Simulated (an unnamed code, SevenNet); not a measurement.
# How well does each level of theory give the lattice parameter a of cubic ReO₃?

Reference value: 3.750 Å (measured, 12 K, zero-point motion not removed; as tabulated in Božin et al. (2012), arXiv:1206.7116).

**Question.** What do SevenNet-l3i5, LDA, PBE, PBEsol, PBEsol+SOC, r²SCAN, r²SCAN+SOC, HSE06, PBE0 give, and how far is each from the reference?

**Answer.** 
| level (code) | value (Å) | difference (%) |
|---|---|---|
| SevenNet-l3i5 | 3.793 | +1.15 |
| LDA (unnamed code) | 3.723 | -0.72 |
| PBE (unnamed code) | 3.775 | +0.67 |
| PBEsol (unnamed code) | 3.746 | -0.11 |
| PBEsol+SOC (unnamed code) | 3.747 | -0.08 |
| r²SCAN (unnamed code) | 3.746 | -0.11 |
| r²SCAN+SOC (unnamed code) | 3.746 | -0.11 |
| HSE06 (unnamed code) | 3.727 | -0.61 |
| PBE0 (unnamed code) | 3.727 | -0.61 |

Once the reference is moved by up to 0.33 % (a margin picked here for doubts on the reference and the settings, and for temperature and zero-point motion) and values within 0.10 % count as equal, the nearest can be PBEsol+SOC (-0.08 %), PBEsol (-0.11 %), r²SCAN (-0.11 %), r²SCAN+SOC (-0.11 %), HSE06 (-0.61 %), PBE0 (-0.61 %) or PBE (+0.67 %). By the same margin the farthest can be SevenNet-l3i5 (+1.15 %) or LDA (-0.72 %). Within 2 %: SevenNet-l3i5, LDA, PBE, PBEsol, PBEsol+SOC, r²SCAN, r²SCAN+SOC, HSE06, PBE0.

The reference isn't brought to a static lattice, while the calculations are for one, so the differences are not the levels' errors alone. A static lattice is as a rule a little smaller than the measured one. The crystal itself was run without spin with LDA, PBE, PBEsol, r²SCAN, HSE06, PBE0; a magnetic state was not tried in these runs. Density-functional levels without +SOC have no spin–orbit coupling. HSE06, PBE0: the run has no spin polarisation, so it can have missed a magnetic state. Cutoffs and k meshes differ between the levels. The unnamed code's density-functional and Hartree–Fock values are scalar-relativistic unless marked +SOC, with PAW data made under PBE.

Machine-learned potentials (SevenNet-l3i5) are trained on DFT data: a solid inside that data is no test of them.

Differences are worked out from the printed values.

The unnamed code is an electronic-structure program.
